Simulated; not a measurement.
Na (bcc (W type)): measured values beside static-lattice DFT from the program (plane waves, PAW), each functional on its own relaxed cell.

Basis and source of the measured values:
- a, V: static lattice; 0 K; static lattice: zero-point anharmonic expansion removed; as given in Daniel Mejia-Rodriguez, S. B. Trickey, Physical review. B. (2018), arXiv:1807.09216
- B₀: static lattice; 0 K; 0 K value with the zero-point phonon effect removed; as given in Daniel Mejia-Rodriguez, S. B. Trickey, Physical review. B. (2018), arXiv:1807.09216
- C11, C12, C44: temperature not stated; as given in arXiv:1601.06701

```csv
quantity,measured,LDA,PBE,PBE+D3(BJ),PBEsol,r²SCAN,r²SCAN+D4
a (Å),4.214,4.053,4.197,4.081,4.171,4.224,4.220
V (Å³/atom),37.42,33.29,36.96,33.97,36.28,37.67,37.58
B₀ (GPa),7.9,9.1,7.8,8.9,7.9,7.7,–
C11 (GPa),8.2,10.2,8.7,10.1,8.8,8.7,–
C12 (GPa),6.7,8.6,7.3,8.3,7.4,7.2,–
C44 (GPa),5.5,7.0,6.2,7.0,6.4,6.3,–
```

Errors where the measurement is reduced to the static lattice: a: LDA -3.8 %, PBE -0.4 %, PBE+D3(BJ) -3.2 %, PBEsol -1.0 %, r²SCAN 0.2 %, r²SCAN+D4 0.1 %; V: LDA -11.0 %, PBE -1.2 %, PBE+D3(BJ) -9.2 %, PBEsol -3.0 %, r²SCAN 0.7 %, r²SCAN+D4 0.4 %; B₀: LDA 15.7 %, PBE -1.6 %, PBE+D3(BJ) 12.8 %, PBEsol -0.2 %, r²SCAN -3.0 %.

Where the basis is not the static lattice, differences also hold thermal and zero-point effects, which the calculations leave out.

All cells were relaxed under the symmetry of their starts (and spin orders); stability against distortions was not tested throughout.

Potentials: the later of the program's two PAW sets.

The program is a plane-wave DFT code.
